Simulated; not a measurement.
# LiC− (triplet): PBE, revPBE over a scan of the distance C1–Li2, 6-31++G**

Aim: run LiC− (triplet) with these functionals over a scan of the distance C1–Li2, and hold them against the top wave-function level at the same points.

The runs use an electronic-structure code, Gaussian basis; 6-31++G**, all electrons in the functionals.

To be run: PBE, revPBE, at 1.648 Å; 1.817 Å; 2.011 Å; 2.177 Å; 2.407 Å; 2.774 Å; 3.153 Å; 3.652 Å; 4.437 Å; 5.439 Å; 6.944 Å.

48 further runs of the same task are left out: 34 for a known fault of the program, 12 that didn't finish, 2 set aside as unsound or not needed. Runs told in other sessions of the task aren't counted.

### 1 What is computed

The geometry derives from a PBE0/def2-TZVPD stationary point (not a proven minimum). One bond is set to the value named and the two fragments are kept rigid.

2 atoms, charge -1, spin multiplicity 3.

Atoms are counted from 1 here; the program's logs count them from 0.

Bond lengths: C1–Li2 2.011 Å.

No dispersion term is added.

The geometry shown and the zero of energy belong to the point 2.011 Å. The yardstick, FCI, and other wave-function levels (R restricted, U unrestricted, valence and pair active spaces) come from earlier runs.

### 2 PBE, 1.648 Å

File in.yaml:

```yaml
crystal:
  periodic: [false, false, false]
  atoms:
    - {symbol: C, position_ang: [0.000000, 0.000000, 0.000000]}
    - {symbol: Li, position_ang: [0.000000, 0.000000, 1.648000]}
basis:
  gaussian: {orbitals: "6-31++G**"}
total_charge: -1
magnetization: {spin_polarized: true, initial_magnetization: 2}
hamiltonian: {xc: {name: PBE}}
output: {orbitals: {seedname: orbitals}}
```

Run with:

```bash
dft run in.yaml --threads 1 --pin off --events-out ev --progress --plain --max-ram 2393MiB
```

The log of the run:

```text
Functional definition: PBE
  name "PBE"
  cite "Perdew, Burke & Ernzerhof, Phys. Rev. Lett. 77, 3865 (1996) doi:10.1103/PhysRevLett.77.3865"
  parent pbe
  parameter kappa = 0.804
  parameter beta = 0.06672455060314922
  exchange = pbe_x(kappa = kappa, mu = beta*pi^2/3)
  correlation = pbe_c(beta = beta)
325 factors; their error is unknown
mean field evaluation 1: about -1224.3194 eV, gradient 2.6e1 eV
mean field evaluation 2: about -1209.0281 eV, gradient 5.5e1 eV
mean field evaluation 4: about -1233.4472 eV, gradient 6.1e0 eV
mean field evaluation 8: about -1234.0519 eV, gradient 1.7e-1 eV
mean field evaluation 16: about -1234.0337 eV, gradient 4.7e-5 eV
mean field evaluation 32: about -1086.5933 eV, gradient 2.8e1 eV
mean field evaluation 64: about -1233.8796 eV, gradient 1.8e0 eV
mean field evaluation 96: about -1233.5855 eV, gradient 4.9e-2 eV
mean field evaluation 128: about -1233.5863 eV, gradient 1.9e-4 eV
mean field -1234.03371736 eV, -45.3499026550 hartree, gradient 8.6e-6 eV, S^2 2.961078; 11 other end points of the search recorded, 0 dependent functions left out
reference -1234.03377208 eV, -45.3499046659 hartree; 6, 4 occupied and 32, 34 virtual orbitals, 325 factors
Total energy: -1234.03377208 eV, -45.3499046659 hartree
```

It took 5.5 s on 1 thread of Arm Neoverse V1, shared host.

From the report: ⟨S²⟩ of the determinant 2.961 (pure triplet: 2.00). The determinant of PBE (⟨S²⟩ 2.96) is far from a pure spin state, so its energy mixes those of several spin states; that is harmless only where they are near-degenerate.

### 3 PBE, 1.817 Å

in.yaml, as its differences from that of step 2:

```diff
@@ -4,3 +4,3 @@
     - {symbol: C, position_ang: [0.000000, 0.000000, 0.000000]}
-    - {symbol: Li, position_ang: [0.000000, 0.000000, 1.648000]}
+    - {symbol: Li, position_ang: [0.000000, 0.000000, 1.817000]}
 basis:
```

Same command.

The log of the run, shortened:

```text
Functional definition: PBE
  name "PBE"
  cite "Perdew, Burke & Ernzerhof, Phys. Rev. Lett. 77, 3865 (1996) doi:10.1103/PhysRevLett.77.3865"
  parent pbe
[...]
325 factors; their error is unknown
[...]
mean field -1234.47495313 eV, -45.3661177705 hartree, gradient 1.3e-5 eV, S^2 2.931648; 13 other end points of the search recorded, 0 dependent functions left out
reference -1234.47500983 eV, -45.3661198542 hartree; 6, 4 occupied and 32, 34 virtual orbitals, 325 factors
Total energy: -1234.47500983 eV, -45.3661198542 hartree
```

It took 7 s on 1 thread of Arm Neoverse V1, shared host.

From the report: ⟨S²⟩ of the determinant 2.932 (pure triplet: 2.00). The determinant of PBE (⟨S²⟩ 2.93) is far from a pure spin state, so its energy mixes those of several spin states; that is harmless only where they are near-degenerate.

### 4 PBE, 2.011 Å

in.yaml, as its differences from that of step 3:

```diff
@@ -4,3 +4,3 @@
     - {symbol: C, position_ang: [0.000000, 0.000000, 0.000000]}
-    - {symbol: Li, position_ang: [0.000000, 0.000000, 1.817000]}
+    - {symbol: Li, position_ang: [0.000000, 0.000000, 2.011200]}
 basis:
```

The command is unchanged.

The log of the run, shortened:

```text
Functional definition: PBE
  name "PBE"
  cite "Perdew, Burke & Ernzerhof, Phys. Rev. Lett. 77, 3865 (1996) doi:10.1103/PhysRevLett.77.3865"
  parent pbe
[...]
325 factors; their error is unknown
[...]
mean field -1234.61894320 eV, -45.3714093080 hartree, gradient 1.3e-5 eV, S^2 2.902910; 9 other end points of the search recorded, 0 dependent functions left out
reference -1234.61900283 eV, -45.3714114990 hartree; 6, 4 occupied and 32, 34 virtual orbitals, 325 factors
Total energy: -1234.61900283 eV, -45.3714114990 hartree
```

It took 5.5 s on 1 thread of Arm Neoverse V1, shared host.

From the report: ⟨S²⟩ of the determinant 2.903 (pure triplet: 2.00). The determinant of PBE (⟨S²⟩ 2.90) is far from a pure spin state, so its energy mixes those of several spin states; that is harmless only where they are near-degenerate.

### 5 PBE, 2.177 Å

in.yaml, as its differences from that of step 4:

```diff
@@ -4,3 +4,3 @@
     - {symbol: C, position_ang: [0.000000, 0.000000, 0.000000]}
-    - {symbol: Li, position_ang: [0.000000, 0.000000, 2.011200]}
+    - {symbol: Li, position_ang: [0.000000, 0.000000, 2.177000]}
 basis:
```

Same command.

The log of the run, shortened:

```text
Functional definition: PBE
  name "PBE"
  cite "Perdew, Burke & Ernzerhof, Phys. Rev. Lett. 77, 3865 (1996) doi:10.1103/PhysRevLett.77.3865"
  parent pbe
[...]
325 factors; their error is unknown
[...]
mean field -1234.58942359 eV, -45.3703244822 hartree, gradient 1.8e-5 eV, S^2 2.884027; 11 other end points of the search recorded, 0 dependent functions left out
reference -1234.58948572 eV, -45.3703267655 hartree; 6, 4 occupied and 32, 34 virtual orbitals, 325 factors
Total energy: -1234.58948572 eV, -45.3703267655 hartree
```

Wall time 7.5 s (1 thread of Arm Neoverse V1, shared host).

From the report: ⟨S²⟩ of the determinant 2.884 (pure triplet: 2.00). The determinant of PBE (⟨S²⟩ 2.88) is far from a pure spin state, so its energy mixes those of several spin states; that is harmless only where they are near-degenerate.

From 2.011 Å: +0.7 kcal/mol.

### 6 PBE, 2.407 Å

in.yaml, as its differences from that of step 5:

```diff
@@ -4,3 +4,3 @@
     - {symbol: C, position_ang: [0.000000, 0.000000, 0.000000]}
-    - {symbol: Li, position_ang: [0.000000, 0.000000, 2.177000]}
+    - {symbol: Li, position_ang: [0.000000, 0.000000, 2.407000]}
 basis:
```

Same command.

The log of the run, shortened:

```text
Functional definition: PBE
  name "PBE"
  cite "Perdew, Burke & Ernzerhof, Phys. Rev. Lett. 77, 3865 (1996) doi:10.1103/PhysRevLett.77.3865"
  parent pbe
[...]
325 factors; their error is unknown
[...]
mean field -1234.44968703 eV, -45.3651892585 hartree, gradient 8.7e-6 eV, S^2 2.865004; 14 other end points of the search recorded, 0 dependent functions left out
reference -1234.44975097 eV, -45.3651916079 hartree; 6, 4 occupied and 32, 34 virtual orbitals, 325 factors
Total energy: -1234.44975097 eV, -45.3651916079 hartree
```

Wall time 7.5 s (1 thread of Arm Neoverse V1, shared host).

From the report: ⟨S²⟩ of the determinant 2.865 (pure triplet: 2.00). The determinant of PBE (⟨S²⟩ 2.87) is far from a pure spin state, so its energy mixes those of several spin states; that is harmless only where they are near-degenerate.

From 2.011 Å: +3.9 kcal/mol.

### 7 PBE, 2.774 Å

in.yaml, as its differences from that of step 6:

```diff
@@ -4,3 +4,3 @@
     - {symbol: C, position_ang: [0.000000, 0.000000, 0.000000]}
-    - {symbol: Li, position_ang: [0.000000, 0.000000, 2.407000]}
+    - {symbol: Li, position_ang: [0.000000, 0.000000, 2.774000]}
 basis:
```

Launched as before.

The log of the run, shortened:

```text
Functional definition: PBE
  name "PBE"
  cite "Perdew, Burke & Ernzerhof, Phys. Rev. Lett. 77, 3865 (1996) doi:10.1103/PhysRevLett.77.3865"
  parent pbe
[...]
325 factors; their error is unknown
[...]
mean field -1234.16718044 eV, -45.3548073325 hartree, gradient 1.8e-5 eV, S^2 2.844851; 12 other end points of the search recorded, 0 dependent functions left out
reference -1234.16724131 eV, -45.3548095695 hartree; 6, 4 occupied and 32, 34 virtual orbitals, 325 factors
Total energy: -1234.16724131 eV, -45.3548095695 hartree
```

Wall time 7 s (1 thread of Arm Neoverse V1, shared host).

From the report: ⟨S²⟩ of the determinant 2.845 (pure triplet: 2.00). The determinant of PBE (⟨S²⟩ 2.84) is far from a pure spin state, so its energy mixes those of several spin states; that is harmless only where they are near-degenerate.

From 2.011 Å: +10.4 kcal/mol.

### 8 PBE, 3.153 Å

in.yaml, as its differences from that of step 7:

```diff
@@ -4,3 +4,3 @@
     - {symbol: C, position_ang: [0.000000, 0.000000, 0.000000]}
-    - {symbol: Li, position_ang: [0.000000, 0.000000, 2.774000]}
+    - {symbol: Li, position_ang: [0.000000, 0.000000, 3.153000]}
 basis:
```

Same command.

The log of the run, shortened:

```text
Functional definition: PBE
  name "PBE"
  cite "Perdew, Burke & Ernzerhof, Phys. Rev. Lett. 77, 3865 (1996) doi:10.1103/PhysRevLett.77.3865"
  parent pbe
[...]
325 factors; their error is unknown
[...]
mean field -1233.90359481 eV, -45.3451207395 hartree, gradient 1.4e-5 eV, S^2 2.828121; 12 other end points of the search recorded, 0 dependent functions left out
reference -1233.90365199 eV, -45.3451228406 hartree; 6, 4 occupied and 32, 34 virtual orbitals, 325 factors
Total energy: -1233.90365199 eV, -45.3451228406 hartree
```

Run time: 7 s. Hardware: 1 thread of Arm Neoverse V1, shared host.

From the report: ⟨S²⟩ of the determinant 2.828 (pure triplet: 2.00). The determinant of PBE (⟨S²⟩ 2.83) is far from a pure spin state, so its energy mixes those of several spin states; that is harmless only where they are near-degenerate.

From 2.011 Å: +16.5 kcal/mol.

### 9 PBE, 3.652 Å

in.yaml, as its differences from that of step 8:

```diff
@@ -4,3 +4,3 @@
     - {symbol: C, position_ang: [0.000000, 0.000000, 0.000000]}
-    - {symbol: Li, position_ang: [0.000000, 0.000000, 3.153000]}
+    - {symbol: Li, position_ang: [0.000000, 0.000000, 3.652000]}
 basis:
```

Launched as before.

The log of the run, shortened:

```text
Functional definition: PBE
  name "PBE"
  cite "Perdew, Burke & Ernzerhof, Phys. Rev. Lett. 77, 3865 (1996) doi:10.1103/PhysRevLett.77.3865"
  parent pbe
[...]
325 factors; their error is unknown
[...]
mean field -1233.64291159 eV, -45.3355408079 hartree, gradient 1.6e-5 eV, S^2 2.802916; 12 other end points of the search recorded, 0 dependent functions left out
reference -1233.64296787 eV, -45.3355428760 hartree; 6, 4 occupied and 32, 34 virtual orbitals, 325 factors
Total energy: -1233.64296787 eV, -45.3355428760 hartree
```

Wall time 5.5 s (1 thread of Arm Neoverse V1, shared host).

From the report: ⟨S²⟩ of the determinant 2.803 (pure triplet: 2.00). The determinant of PBE (⟨S²⟩ 2.80) is far from a pure spin state, so its energy mixes those of several spin states; that is harmless only where they are near-degenerate.

From 2.011 Å: +22.5 kcal/mol.

### 10 PBE, 4.437 Å

in.yaml, as its differences from that of step 9:

```diff
@@ -4,3 +4,3 @@
     - {symbol: C, position_ang: [0.000000, 0.000000, 0.000000]}
-    - {symbol: Li, position_ang: [0.000000, 0.000000, 3.652000]}
+    - {symbol: Li, position_ang: [0.000000, 0.000000, 4.437000]}
 basis:
```

Same command.

The log of the run, shortened:

```text
Functional definition: PBE
  name "PBE"
  cite "Perdew, Burke & Ernzerhof, Phys. Rev. Lett. 77, 3865 (1996) doi:10.1103/PhysRevLett.77.3865"
  parent pbe
[...]
325 factors; their error is unknown
[...]
mean field -1233.40191245 eV, -45.3266842527 hartree, gradient 7.0e-6 eV, S^2 2.752130; 13 other end points of the search recorded, 0 dependent functions left out
reference -1233.40196853 eV, -45.3266863135 hartree; 6, 4 occupied and 32, 34 virtual orbitals, 325 factors
Total energy: -1233.40196853 eV, -45.3266863135 hartree
```

It took 6 s on 1 thread of Arm Neoverse V1, shared host.

From the report: ⟨S²⟩ of the determinant 2.752 (pure triplet: 2.00). The determinant of PBE (⟨S²⟩ 2.75) is far from a pure spin state, so its energy mixes those of several spin states; that is harmless only where they are near-degenerate.

From 2.011 Å: +28.1 kcal/mol.

### 11 PBE, 5.439 Å

in.yaml, as its differences from that of step 10:

```diff
@@ -4,3 +4,3 @@
     - {symbol: C, position_ang: [0.000000, 0.000000, 0.000000]}
-    - {symbol: Li, position_ang: [0.000000, 0.000000, 4.437000]}
+    - {symbol: Li, position_ang: [0.000000, 0.000000, 5.439000]}
 basis:
```

The command is unchanged.

The log of the run, shortened:

```text
Functional definition: PBE
  name "PBE"
  cite "Perdew, Burke & Ernzerhof, Phys. Rev. Lett. 77, 3865 (1996) doi:10.1103/PhysRevLett.77.3865"
  parent pbe
[...]
325 factors; their error is unknown
[...]
mean field -1233.28159956 eV, -45.3222628354 hartree, gradient 6.8e-7 eV, S^2 2.694209; 17 other end points of the search recorded, 0 dependent functions left out
reference -1233.28165455 eV, -45.3222648563 hartree; 6, 4 occupied and 32, 34 virtual orbitals, 325 factors
Total energy: -1233.28165455 eV, -45.3222648563 hartree
```

It took 7 s on 1 thread of Arm Neoverse V1, shared host.

From the report: ⟨S²⟩ of the determinant 2.694 (pure triplet: 2.00). The determinant of PBE (⟨S²⟩ 2.69) is far from a pure spin state, so its energy mixes those of several spin states; that is harmless only where they are near-degenerate.

From 2.011 Å: +30.8 kcal/mol.

### 12 PBE, 6.944 Å

in.yaml, as its differences from that of step 11:

```diff
@@ -4,3 +4,3 @@
     - {symbol: C, position_ang: [0.000000, 0.000000, 0.000000]}
-    - {symbol: Li, position_ang: [0.000000, 0.000000, 5.439000]}
+    - {symbol: Li, position_ang: [0.000000, 0.000000, 6.944000]}
 basis:
```

Launched as before.

The log of the run, shortened:

```text
Functional definition: PBE
  name "PBE"
  cite "Perdew, Burke & Ernzerhof, Phys. Rev. Lett. 77, 3865 (1996) doi:10.1103/PhysRevLett.77.3865"
  parent pbe
[...]
325 factors; their error is unknown
[...]
mean field -1233.26853544 eV, -45.3217827381 hartree, gradient 1.5e-6 eV, S^2 2.654319; 15 other end points of the search recorded, 0 dependent functions left out
reference -1233.26859189 eV, -45.3217848126 hartree; 6, 4 occupied and 32, 34 virtual orbitals, 325 factors
Total energy: -1233.26859189 eV, -45.3217848126 hartree
```

It took 12 s on 1 thread of Arm Neoverse V1, shared host.

From the report: ⟨S²⟩ of the determinant 2.654 (pure triplet: 2.00). The determinant of PBE (⟨S²⟩ 2.65) is far from a pure spin state, so its energy mixes those of several spin states; that is harmless only where they are near-degenerate.

From 2.011 Å: +31.1 kcal/mol.

### 13 revPBE, 1.648 Å

File in.yaml:

```yaml
crystal:
  periodic: [false, false, false]
  atoms:
    - {symbol: C, position_ang: [0.000000, 0.000000, 0.000000]}
    - {symbol: Li, position_ang: [0.000000, 0.000000, 1.648000]}
basis:
  gaussian: {orbitals: "6-31++G**"}
total_charge: -1
magnetization: {spin_polarized: true, initial_magnetization: 2}
hamiltonian: {xc: {name: revPBE}}
```

Launched as before.

The log of the run, shortened:

```text
Functional definition: revPBE
  name "revPBE"
  cite "Zhang & Yang, Phys. Rev. Lett. 80, 890 (1998) doi:10.1103/PhysRevLett.80.890"
  cite "Perdew, Burke & Ernzerhof, Phys. Rev. Lett. 77, 3865 (1996) doi:10.1103/PhysRevLett.77.3865"
[...]
325 factors; their error is unknown
[...]
mean field -1235.90562523 eV, -45.4186940004 hartree, gradient 1.1e-5 eV, S^2 2.966341; 14 other end points of the search recorded, 0 dependent functions left out
reference -1235.90569319 eV, -45.4186964978 hartree; 6, 4 occupied and 32, 34 virtual orbitals, 325 factors
Total energy: -1235.90569319 eV, -45.4186964978 hartree
```

It took 6 s on 1 thread of Arm Neoverse V1, shared host.

From the report: ⟨S²⟩ of the determinant 2.966 (pure triplet: 2.00). The determinant of revPBE (⟨S²⟩ 2.97) is far from a pure spin state, so its energy mixes those of several spin states; that is harmless only where they are near-degenerate.

### 14 revPBE, 1.817 Å

in.yaml, as its differences from that of step 13:

```diff
@@ -4,3 +4,3 @@
     - {symbol: C, position_ang: [0.000000, 0.000000, 0.000000]}
-    - {symbol: Li, position_ang: [0.000000, 0.000000, 1.648000]}
+    - {symbol: Li, position_ang: [0.000000, 0.000000, 1.817000]}
 basis:
```

Same command.

The log of the run, shortened:

```text
Functional definition: revPBE
  name "revPBE"
  cite "Zhang & Yang, Phys. Rev. Lett. 80, 890 (1998) doi:10.1103/PhysRevLett.80.890"
  cite "Perdew, Burke & Ernzerhof, Phys. Rev. Lett. 77, 3865 (1996) doi:10.1103/PhysRevLett.77.3865"
[...]
325 factors; their error is unknown
[...]
mean field -1236.36454669 eV, -45.4355590530 hartree, gradient 1.9e-5 eV, S^2 2.939653; 13 other end points of the search recorded, 0 dependent functions left out
reference -1236.36461755 eV, -45.4355616568 hartree; 6, 4 occupied and 32, 34 virtual orbitals, 325 factors
Total energy: -1236.36461755 eV, -45.4355616568 hartree
```

Run time: 5.5 s. Hardware: 1 thread of Arm Neoverse V1, shared host.

From the report: ⟨S²⟩ of the determinant 2.940 (pure triplet: 2.00). The determinant of revPBE (⟨S²⟩ 2.94) is far from a pure spin state, so its energy mixes those of several spin states; that is harmless only where they are near-degenerate.

### 15 revPBE, 2.011 Å

in.yaml, as its differences from that of step 14:

```diff
@@ -4,3 +4,3 @@
     - {symbol: C, position_ang: [0.000000, 0.000000, 0.000000]}
-    - {symbol: Li, position_ang: [0.000000, 0.000000, 1.817000]}
+    - {symbol: Li, position_ang: [0.000000, 0.000000, 2.011200]}
 basis:
```

The command is unchanged.

The log of the run, shortened:

```text
Functional definition: revPBE
  name "revPBE"
  cite "Zhang & Yang, Phys. Rev. Lett. 80, 890 (1998) doi:10.1103/PhysRevLett.80.890"
  cite "Perdew, Burke & Ernzerhof, Phys. Rev. Lett. 77, 3865 (1996) doi:10.1103/PhysRevLett.77.3865"
[...]
325 factors; their error is unknown
[...]
mean field -1236.52481786 eV, -45.4414489096 hartree, gradient 1.9e-5 eV, S^2 2.912438; 11 other end points of the search recorded, 0 dependent functions left out
reference -1236.52489244 eV, -45.4414516503 hartree; 6, 4 occupied and 32, 34 virtual orbitals, 325 factors
Total energy: -1236.52489244 eV, -45.4414516503 hartree
```

Wall time 7 s (1 thread of Arm Neoverse V1, shared host).

From the report: ⟨S²⟩ of the determinant 2.912 (pure triplet: 2.00). The determinant of revPBE (⟨S²⟩ 2.91) is far from a pure spin state, so its energy mixes those of several spin states; that is harmless only where they are near-degenerate.

### 16 revPBE, 2.177 Å

in.yaml, as its differences from that of step 15:

```diff
@@ -4,3 +4,3 @@
     - {symbol: C, position_ang: [0.000000, 0.000000, 0.000000]}
-    - {symbol: Li, position_ang: [0.000000, 0.000000, 2.011200]}
+    - {symbol: Li, position_ang: [0.000000, 0.000000, 2.177000]}
 basis:
```

The command is unchanged.

The log of the run, shortened:

```text
Functional definition: revPBE
  name "revPBE"
  cite "Zhang & Yang, Phys. Rev. Lett. 80, 890 (1998) doi:10.1103/PhysRevLett.80.890"
  cite "Perdew, Burke & Ernzerhof, Phys. Rev. Lett. 77, 3865 (1996) doi:10.1103/PhysRevLett.77.3865"
[...]
325 factors; their error is unknown
[...]
mean field -1236.50644531 eV, -45.4407737309 hartree, gradient 1.9e-5 eV, S^2 2.893877; 11 other end points of the search recorded, 0 dependent functions left out
reference -1236.50652291 eV, -45.4407765827 hartree; 6, 4 occupied and 32, 34 virtual orbitals, 325 factors
Total energy: -1236.50652291 eV, -45.4407765827 hartree
```

It took 5.5 s on 1 thread of Arm Neoverse V1, shared host.

From the report: ⟨S²⟩ of the determinant 2.894 (pure triplet: 2.00). The determinant of revPBE (⟨S²⟩ 2.89) is far from a pure spin state, so its energy mixes those of several spin states; that is harmless only where they are near-degenerate.

From 2.011 Å: +0.4 kcal/mol.

### 17 revPBE, 2.407 Å

in.yaml, as its differences from that of step 16:

```diff
@@ -4,3 +4,3 @@
     - {symbol: C, position_ang: [0.000000, 0.000000, 0.000000]}
-    - {symbol: Li, position_ang: [0.000000, 0.000000, 2.177000]}
+    - {symbol: Li, position_ang: [0.000000, 0.000000, 2.407000]}
 basis:
```

Launched as before.

The log of the run, shortened:

```text
Functional definition: revPBE
  name "revPBE"
  cite "Zhang & Yang, Phys. Rev. Lett. 80, 890 (1998) doi:10.1103/PhysRevLett.80.890"
  cite "Perdew, Burke & Ernzerhof, Phys. Rev. Lett. 77, 3865 (1996) doi:10.1103/PhysRevLett.77.3865"
[...]
325 factors; their error is unknown
[...]
mean field -1236.37886820 eV, -45.4360853588 hartree, gradient 1.7e-5 eV, S^2 2.874469; 12 other end points of the search recorded, 0 dependent functions left out
reference -1236.37894718 eV, -45.4360882610 hartree; 6, 4 occupied and 32, 34 virtual orbitals, 325 factors
Total energy: -1236.37894718 eV, -45.4360882610 hartree
```

Wall time 8 s (1 thread of Arm Neoverse V1, shared host).

From the report: ⟨S²⟩ of the determinant 2.874 (pure triplet: 2.00). The determinant of revPBE (⟨S²⟩ 2.87) is far from a pure spin state, so its energy mixes those of several spin states; that is harmless only where they are near-degenerate.

From 2.011 Å: +3.4 kcal/mol.

[end of part 1 of 2]
